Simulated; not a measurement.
# PS₂ (doublet): correlated methods under varied settings at distance S1–P2 = 1.911 Å, part 2 of 2

Gaussian basis; the settings change from run to run.

### Step 8. CCSDT on UHF/STO-3G

Contents of in.yaml:

```yaml
crystal:
  periodic: [false, false, false]
  atoms:
    - {symbol: S, position_ang: [0.000000, -0.250020, 1.750402]}
    - {symbol: P, position_ang: [0.000000, 0.517658, 0.000000]}
    - {symbol: S, position_ang: [0.000000, -0.250020, -1.750402]}
basis:
  gaussian: {orbitals: STO-3G, fitting: {mean_field: def2-universal-jkfit}}
magnetization: {spin_polarized: true, initial_magnetization: 1}
correlation: {method: ccsdt, electrons: outside_noble_gas}
output: {forces: true}
```

The run is started by

```sh
$ dft run in.yaml --threads 1 --pin off --events-out ev --progress --plain --max-ram 2393MiB
```

The program printed:

```text
Functional definition: HF
  name "HF"
  cite "Fock, Z. Phys. 61, 126 (1930) doi:10.1007/BF01340294"
  parent pbe
  exchange = exact_x
  correlation = 0
384 factors; integrals over basis functions are off by at most 8.7e-3 eV
mean field evaluation 1: about -30559.9600 eV, gradient 2.0e1 eV
mean field evaluation 2: about -30562.0094 eV, gradient 1.3e1 eV
mean field evaluation 4: about -30563.3130 eV, gradient 3.6e-1 eV
mean field evaluation 8: about -30563.3168 eV, gradient 2.1e-2 eV
mean field evaluation 16: about -30563.3168 eV, gradient 2.0e-5 eV
mean field evaluation 32: about -30563.6325 eV, gradient 5.9e-1 eV
mean field evaluation 64: about -30563.3167 eV, gradient 3.7e-2 eV
mean field evaluation 96: about -30561.4406 eV, gradient 7.2e0 eV
mean field evaluation 128: about -30563.7368 eV, gradient 1.4e-1 eV
mean field evaluation 160: about -30563.0878 eV, gradient 4.6e-1 eV
mean field evaluation 192: about -30563.6176 eV, gradient 3.3e-3 eV
mean field evaluation 224: about -30562.3741 eV, gradient 1.2e-1 eV
mean field evaluation 256: about -30560.1832 eV, gradient 9.6e0 eV
mean field evaluation 288: about -30562.2034 eV, gradient 6.9e0 eV
mean field evaluation 320: about -30562.8717 eV, gradient 3.0e0 eV
mean field evaluation 352: about -30561.5586 eV, gradient 2.6e0 eV
mean field evaluation 384: about -30562.0669 eV, gradient 4.7e-1 eV
mean field evaluation 416: about -30561.3816 eV, gradient 5.5e-2 eV
mean field evaluation 448: about -30560.2719 eV, gradient 1.7e-3 eV
mean field evaluation 480: about -30557.9571 eV, gradient 6.3e0 eV
mean field evaluation 512: about -30557.3618 eV, gradient 2.6e0 eV
mean field evaluation 544: about -30557.4436 eV, gradient 4.1e-2 eV
mean field evaluation 576: about -30562.7720 eV, gradient 1.0e-3 eV
mean field evaluation 608: about -30561.2606 eV, gradient 3.7e0 eV
mean field evaluation 640: about -30560.7763 eV, gradient 3.0e-3 eV
mean field evaluation 672: about -30562.7720 eV, gradient 2.7e-2 eV
mean field evaluation 704: about -30561.3818 eV, gradient 1.2e-3 eV
mean field evaluation 736: about -30560.2719 eV, gradient 4.4e-4 eV
mean field evaluation 768: about -30563.4796 eV, gradient 2.4e-2 eV
mean field evaluation 800: about -30561.7871 eV, gradient 7.1e-3 eV
mean field evaluation 832: about -30559.7142 eV, gradient 7.0e0 eV
mean field evaluation 864: about -30560.2710 eV, gradient 1.5e-1 eV
mean field evaluation 896: about -30563.7392 eV, gradient 9.2e-2 eV
mean field evaluation 928: about -30563.4796 eV, gradient 1.3e-2 eV
mean field evaluation 960: about -30561.8454 eV, gradient 4.0e0 eV
mean field evaluation 992: about -30562.0908 eV, gradient 1.4e0 eV
mean field evaluation 1024: about -30562.2149 eV, gradient 1.1e-3 eV
mean field evaluation 1056: about -30556.9271 eV, gradient 1.0e1 eV
mean field evaluation 1088: about -30563.7401 eV, gradient 2.6e-3 eV
mean field evaluation 1120: about -30554.2483 eV, gradient 1.1e1 eV
mean field evaluation 1152: about -30562.7720 eV, gradient 3.9e-2 eV
mean field evaluation 1184: about -30562.2149 eV, gradient 4.1e-3 eV
mean field evaluation 1216: about -30561.8467 eV, gradient 1.3e0 eV
mean field evaluation 1248: about -30560.1856 eV, gradient 1.7e-1 eV
mean field evaluation 1280: about -30560.3055 eV, gradient 1.9e-1 eV
mean field evaluation 1312: about -30563.4528 eV, gradient 1.3e-2 eV
mean field -30563.74007813 eV, -1123.1967310243 hartree, gradient 1.8e-6 eV, S^2 1.289143; 36 other end points of the search recorded, 0 dependent functions left out
determinant -30563.74007813 eV, -1123.1967310243 hartree, with singles and doubles -30566.87852234 eV, -1123.3120667214 hartree
determinant -30563.65136545 eV, -1123.1934708935 hartree, with singles and doubles -30566.82597444 eV, -1123.3101356220 hartree
determinant -30563.61760670 eV, -1123.1922302821 hartree, with singles and doubles -30566.88210462 eV, -1123.3121983679 hartree
determinant -30563.47964263 eV, -1123.1871601962 hartree, with singles and doubles -30565.77321482 eV, -1123.2714474195 hartree
determinant -30563.45284116 eV, -1123.1861752603 hartree, with singles and doubles -30566.86185250 eV, -1123.3114541161 hartree
determinant -30563.31684290 eV, -1123.1811774163 hartree, with singles and doubles -30566.87148297 eV, -1123.3118080297 hartree
determinant -30563.02187465 eV, -1123.1703375329 hartree, with singles and doubles -30565.24417009 eV, -1123.2520053844 hartree
determinant -30562.77204336 eV, -1123.1611564025 hartree, with singles and doubles -30564.64486475 eV, -1123.2299813193 hartree
determinant -30562.37499051 eV, -1123.1465649796 hartree, with singles and doubles -30565.28015960 eV, -1123.2533279744 hartree
determinant -30562.21490512 eV, -1123.1406819498 hartree, with singles and doubles -30565.69520262 eV, -1123.2685805241 hartree
determinant -30562.07981245 eV, -1123.1357173860 hartree, with singles and doubles -30564.44622958 eV, -1123.2226816113 hartree
determinant -30561.90985824 eV, -1123.1294716837 hartree, with singles and doubles -30564.18655283 eV, -1123.2131386669 hartree
determinant -30561.82063347 eV, -1123.1261927341 hartree, with singles and doubles -30565.22079835 eV, -1123.2511464887 hartree
determinant -30561.78711563 eV, -1123.1249609759 hartree, with singles and doubles -30565.32436199 eV, -1123.2549523822 hartree
determinant -30561.77529530 eV, -1123.1245265868 hartree, with singles and doubles -30564.37540259 eV, -1123.2200787676 hartree
determinant -30561.38177764 eV, -1123.1100650798 hartree, with singles and doubles -30564.24223750 eV, -1123.2151850408 hartree
determinant -30560.77629999 eV, -1123.0878141863 hartree, with singles and doubles -30563.96568481 eV, -1123.2050219167 hartree
determinant -30560.30561863 eV, -1123.0705169654 hartree, with singles and doubles -30562.74314650 eV, -1123.1600944624 hartree
determinant -30560.27187833 eV, -1123.0692770324 hartree, with singles and doubles -30563.91591988 eV, -1123.2031930892 hartree
determinant -30563.74007813 eV, -1123.1967310243 hartree, with singles and doubles -30566.95829273 eV, -1123.3149982294 hartree
determinant -30563.65136545 eV, -1123.1934708935 hartree, with singles and doubles -30566.96650425 eV, -1123.3152999973 hartree
determinant -30563.61760670 eV, -1123.1922302821 hartree, with singles and doubles -30566.96785270 eV, -1123.3153495518 hartree
determinant -30563.45284116 eV, -1123.1861752603 hartree, with singles and doubles -30566.91741426 eV, -1123.3134959731 hartree
determinant -30563.31684290 eV, -1123.1811774163 hartree, with singles and doubles -30566.87164322 eV, -1123.3118139187 hartree
determinant -30563.43266152 eV, -1123.1854336722 hartree, with singles and doubles -30566.87282018 eV, -1123.3118571710 hartree
determinant -30563.43266152 eV, -1123.1854336722 hartree, with singles and doubles -30566.91532960 eV, -1123.3134193635 hartree
15 core orbitals not correlated: weight in the atoms' cores, before any rotation towards them, 1.000 or more for the frozen orbitals, at most 0.000 for the correlated occupied ones
reference -30563.74007813 eV, -1123.1967310243 hartree; 9, 8 occupied and 3, 4 virtual orbitals, 384 factors
second order -1.87455283 eV of doubles, -0.00000000 eV of singles
cycle   1  -2.17683403 eV  change   -3.0e-1 eV  update   1.2e-1
cycle   2  -2.56523089 eV  change   -3.9e-1 eV  update   8.6e-2
cycle   3  -3.05553929 eV  change   -4.9e-1 eV  update   7.7e-2
cycle   4  -3.18939047 eV  change   -1.3e-1 eV  update   4.9e-2
cycle   5  -3.33759806 eV  change   -1.5e-1 eV  update   3.5e-2
cycle   6  -3.47158401 eV  change   -1.3e-1 eV  update   2.7e-2
cycle   7  -3.50949106 eV  change   -3.8e-2 eV  update   1.8e-2
cycle   8  -3.55435632 eV  change   -4.5e-2 eV  update   1.2e-2
cycle   9  -3.57496335 eV  change   -2.1e-2 eV  update   7.4e-3
cycle  10  -3.57253932 eV  change    2.4e-3 eV  update   5.2e-3
cycle  11  -3.58533585 eV  change   -1.3e-2 eV  update   3.5e-3
cycle  12  -3.58499332 eV  change    3.4e-4 eV  update   2.1e-3
cycle  13  -3.58186099 eV  change    3.1e-3 eV  update   1.3e-3
cycle  14  -3.58297676 eV  change   -1.1e-3 eV  update   6.8e-4
cycle  15  -3.58334651 eV  change   -3.7e-4 eV  update   4.5e-4
cycle  16  -3.58416045 eV  change   -8.1e-4 eV  update   3.2e-4
cycle  17  -3.58434728 eV  change   -1.9e-4 eV  update   2.0e-4
cycle  18  -3.58431815 eV  change    2.9e-5 eV  update   1.3e-4
cycle  19  -3.58434370 eV  change   -2.6e-5 eV  update   7.5e-5
cycle  20  -3.58434824 eV  change   -4.5e-6 eV  update   5.0e-5
cycle  21  -3.58432772 eV  change    2.1e-5 eV  update   2.9e-5
cycle  22  -3.58432457 eV  change    3.1e-6 eV  update   1.8e-5
cycle  23  -3.58429275 eV  change    3.2e-5 eV  update   1.3e-5
cycle  24  -3.58427386 eV  change    1.9e-5 eV  update   6.7e-6
cycle  25  -3.58426784 eV  change    6.0e-6 eV  update   3.1e-6
cycle  26  -3.58426730 eV  change    5.4e-7 eV  update   1.9e-6
cycle  27  -3.58427083 eV  change   -3.5e-6 eV  update   1.4e-6
cycle  28  -3.58427367 eV  change   -2.8e-6 eV  update   7.9e-7
cycle  29  -3.58427524 eV  change   -1.6e-6 eV  update   4.3e-7
cycle  30  -3.58427507 eV  change    1.7e-7 eV  update   2.9e-7
cycle  31  -3.58427466 eV  change    4.0e-7 eV  update   2.1e-7
cycle  32  -3.58427470 eV  change   -3.3e-8 eV  update   1.4e-7
the calculation of the forces begins
WARN: the results are in doubt because the forces break the atoms' symmetry
Total energy: -30567.32435283 eV, -1123.3284506899 hartree
Atom 0 at     0.000000    -0.250020     1.750402 Å, force     0.000000    -1.448335     1.977723 eV/Å
Atom 1 at     0.000000     0.517658     0.000000 Å, force    -0.000000     2.905328     0.019740 eV/Å
Atom 2 at     0.000000    -0.250020    -1.750402 Å, force     0.000000    -1.456993    -1.997464 eV/Å
Dipole moment:     0.000000     0.026984     0.004754 e Å
In doubt: the forces break the atoms' symmetry
```

Wall time 12 s (1 thread of Arm Neoverse V1, shared host).

From the report: ⟨S²⟩ of the determinant 1.289 (pure doublet: 0.75); correlation -3.5843 eV; T1 0.129; largest double amplitude 0.25. The determinant is far from a pure spin state, so its energy mixes those of several spin states (harmless only where they are near-degenerate, as at dissociation). Mind the lines of doubt at the end of the log.

### Step 9. CASSCF(11,6)/cc-pVDZ

Contents of in.yaml:

```yaml
crystal:
  periodic: [false, false, false]
  atoms:
    - {symbol: S, position_ang: [0.000000, -0.250020, 1.750402]}
    - {symbol: P, position_ang: [0.000000, 0.517658, 0.000000]}
    - {symbol: S, position_ang: [0.000000, -0.250020, -1.750402]}
basis:
  gaussian: {orbitals: cc-pVDZ}
magnetization: {spin_polarized: false, initial_magnetization: 1}
correlation: {active_space: {window: {electrons: 11, orbitals: 6}, states: [{multiplicity: 2, weights: [0.5, 1]}], root: 0}}
```

Launched as before.

The program printed:

```text
Functional definition: HF
  name "HF"
  cite "Fock, Z. Phys. 61, 126 (1930) doi:10.1007/BF01340294"
  parent pbe
  exchange = exact_x
  correlation = 0
1029 factors; integrals over basis functions are off by at most 9.6e-8 eV
mean field evaluation 1: about -30905.1371 eV, gradient 1.8e1 eV
mean field evaluation 2: about -30905.1449 eV, gradient 1.8e1 eV
mean field evaluation 4: about -30906.3411 eV, gradient 1.9e0 eV
mean field evaluation 8: about -30906.3738 eV, gradient 1.2e-1 eV
mean field evaluation 16: about -30906.0829 eV, gradient 2.5e0 eV
mean field -30906.37433205 eV, -1135.7883076097 hartree, gradient 8.6e-7 eV, S^2 0.750000; 2 other end points of the search recorded, 0 dependent functions left out
reference -30906.37433205 eV, -1135.7883076097 hartree; 24, 23 occupied and 30, 31 virtual orbitals, 1029 factors
state -30906.06182527 eV, -1135.7768231975 hartree
state -30904.67509178 eV, -1135.7258616817 hartree
Total energy: -30906.06182527 eV, -1135.7768231975 hartree
```

Run time: 24 s. Hardware: 1 thread of Arm Neoverse V1, shared host.

From the report: 6 determinants; active occupations (of the averaged states) 2.00, 2.00, 2.00, 2.00, 1.67, 1.33.

### Step 10. CASSCF(13,7)/6-31G

Contents of in.yaml:

```yaml
crystal:
  periodic: [false, false, false]
  atoms:
    - {symbol: S, position_ang: [0.000000, -0.250020, 1.750402]}
    - {symbol: P, position_ang: [0.000000, 0.517658, 0.000000]}
    - {symbol: S, position_ang: [0.000000, -0.250020, -1.750402]}
basis:
  gaussian: {orbitals: 6-31G}
magnetization: {spin_polarized: false, initial_magnetization: 1}
correlation: {active_space: {window: {electrons: 13, orbitals: 7}, states: [{multiplicity: 2, weights: [0.5, 0.5, 1]}], root: 2}}
output: {forces: true}
```

Same command.

The program printed:

```text
Functional definition: HF
  name "HF"
  cite "Fock, Z. Phys. 61, 126 (1930) doi:10.1007/BF01340294"
  parent pbe
  exchange = exact_x
  correlation = 0
770 factors; integrals over basis functions are off by at most 3.5e-8 eV
mean field evaluation 1: about -30899.3469 eV, gradient 2.0e1 eV
mean field evaluation 2: about -30899.3548 eV, gradient 2.0e1 eV
mean field evaluation 4: about -30900.9477 eV, gradient 1.3e0 eV
mean field evaluation 8: about -30900.9677 eV, gradient 6.5e-2 eV
mean field evaluation 16: about -30900.9486 eV, gradient 4.5e-1 eV
mean field evaluation 32: about -30899.4310 eV, gradient 8.5e-6 eV
mean field -30900.96784208 eV, -1135.5896227682 hartree, gradient 1.2e-6 eV, S^2 0.750000; 6 other end points of the search recorded, 0 dependent functions left out
reference -30900.96784208 eV, -1135.5896227682 hartree; 24, 23 occupied and 15, 16 virtual orbitals, 770 factors
state -30900.75123981 eV, -1135.5816627815 hartree
state -30899.32615362 eV, -1135.5292918300 hartree
state -30899.05453586 eV, -1135.5193100615 hartree
the calculation of the forces begins
Total energy: -30899.05453586 eV, -1135.5193100615 hartree
Atom 0 at     0.000000    -0.250020     1.750402 Å, force    -0.000000    -3.900887     4.392076 eV/Å
Atom 1 at     0.000000     0.517658     0.000000 Å, force     0.000000     7.801774    -0.000000 eV/Å
Atom 2 at     0.000000    -0.250020    -1.750402 Å, force    -0.000000    -3.900887    -4.392076 eV/Å
Dipole moment:     0.000000     0.040265     0.000000 e Å
```

Run time: 3.4 s. Hardware: 1 thread of Arm Neoverse V1, shared host.

From the report: 7 determinants; active occupations (of the averaged states) 2.00, 2.00, 2.00, 2.00, 1.75, 1.75, 1.50.

### Step 11. All runs side by side

Where basis and cores are those of an earlier UCCSDT(Q)/cc-pVDZ run (-30917.8070 eV), and the state is the same kind, the miss against it is given. † marks a result that the program doubts.

```csv
level,correlated,functions,energy (eV),from UCCSDT(Q) (meV),time
"MRCISD+Q(relaxed)(9,5)/6-31G †",outside noble gas,39,-30906.1879,,1.9 s
HF/STO-3G †,,27,-30563.3756,,0.72 s
HF/cc-pVDZ,,54,-30906.3742,11432.8,2.7 s
"NEVPT4(SD)(9,5)/STO-3G †",outside noble gas,27,-30566.6263,,2.3 s
CCSDT on UHF/STO-3G †,outside noble gas,27,-30567.3100,,13 s
"NEVPT4(SD)(5,6)/STO-3G",valence,27,-30566.5715,,4.1 s
CCSDT on UHF/STO-3G †,outside noble gas,27,-30567.3244,,12 s
"CASSCF(11,6)/cc-pVDZ (lowest root of an average)",,54,-30906.0618,,24 s
"CASSCF(13,7)/6-31G (excited root 2 of an average)",,39,-30899.0545,,3.4 s
```

### Step 12. What came out

This closing draws on all 2 parts.

| quantity | value |
| --- | --- |
| runs | 9 |
| quickest | HF/STO-3G †, 0.72 s |
| slowest | CASSCF(11,6)/cc-pVDZ (lowest root of an average), 24 s |

In words: Total energies in different bases, with other cores or another treatment of relativity can't be set against each other. CASSCF(11,6)/cc-pVDZ (lowest root of an average) took 33 times as long as HF/STO-3G †; the jobs differ in more than the method. Hartree-Fock, CASSCF and CASCI lack dynamic correlation by design.
